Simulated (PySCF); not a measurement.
# C₃H₂O₂: NMR shifts and spin-spin couplings

Wanted: the NMR shifts and spin-spin couplings of C₃H₂O₂ (`C#CC(=O)O`), by calculation.

Computed with PySCF 2.14.0, with density-fitted response routines of our own, on a single molecule in the gas phase. Atoms are numbered from 0 throughout.

## 1. Starting geometry

7 atoms, charge 0, multiplicity 1; geometry from: GFN2-xTB.

Bonds of the start (Å): C0–C1 1.20, C1–C2 1.44, C2–O3 1.20, C2–O4 1.34, C0–H5 1.05, O4–H6 0.97.

## 2. Shielding tensors: PBE0/pcSseg-1

What the job is given:

```
{"job": {"kind": "nmr", "xc": "PBE0", "basis": "pcSseg-1"}, "charge": 0, "multiplicity": 1}
C      1.910706     0.141868    -0.038172
C      0.730975    -0.042463     0.075819
C     -0.675015    -0.327804     0.223714
O     -1.130271    -1.422533     0.418972
O     -1.417654     0.780046     0.115537
H      2.942286     0.312437    -0.142330
H     -2.357693     0.563354     0.218974
```

With the program's defaults for keys left out, this is: GIAO PBE0/pcSseg-1 NMR shielding, non-relativistic, gas phase.

**Question.** This job is followed by: B3LYP/pcJ-1 indirect spin-spin coupling, non-relativistic, gas phase. Predict these results of the whole session: ¹³C shifts against TMS (PBE0/pcSseg-1); ¹H shifts against TMS (PBE0/pcSseg-1); ¹⁷O shifts against H2O (PBE0/pcSseg-1); largest coupling of the table (B3LYP/pcJ-1).

As calculated:

```
                                   quantity                                 value
     ¹³C shifts against TMS (PBE0/pcSseg-1)                 157.2, 84.6, 77.9 ppm
      ¹H shifts against TMS (PBE0/pcSseg-1)                        6.38, 2.36 ppm
     ¹⁷O shifts against H2O (PBE0/pcSseg-1)                      460.8, 217.6 ppm
   measured, and computed on the same scale  C1 δ 74.0, 77.9; C0 δ 78.6, 84.6 ppm
largest coupling of the table (B3LYP/pcJ-1)               ¹J(C,H) C0–H5, 272.4 Hz
```

What this shows: The most deshielded carbon is C2 (carboxylic acid carbon), at 157.2 ppm: it is a carbonyl in resonance with an O or N lone pair, the region of acids, esters and amides. At PBE0/pcSseg-1: The widest tensor belongs to O3: span 641 ppm, with a paramagnetic part of -527 ppm. 2 measured ¹³C shifts can be compared: mean absolute error 4.9 ppm, mean signed error +4.9 ppm. Vibration, temperature and solvent are missing from the calculation, so part of the miss against the measured shifts is not the functional's. Of the pairs tabulated at B3LYP/pcJ-1, C0–H5 couples most strongly (272.4 Hz; Fermi contact 273.0 Hz). The acid proton is that of the lone molecule; in solution hydrogen bonds move it to about 10 to 13 ppm.

**Sources of the measured values.**

Pretsch, Buehlmann, Badertscher, Structure Determination of Organic Compounds, 4th ed. (2009) reports, for a solution: ¹³C shift of C1 against TMS 74 ppm; ¹³C shift of C0 against TMS 78.6 ppm.

Wall time of the runs with 7 atoms in the input: PBE0/pcSseg-1 NMR shielding, 5.9 s; B3LYP/pcJ-1 indirect spin-spin coupling, 14 s. They ran on one thread (processor not recorded). This isn't a like-for-like benchmark.
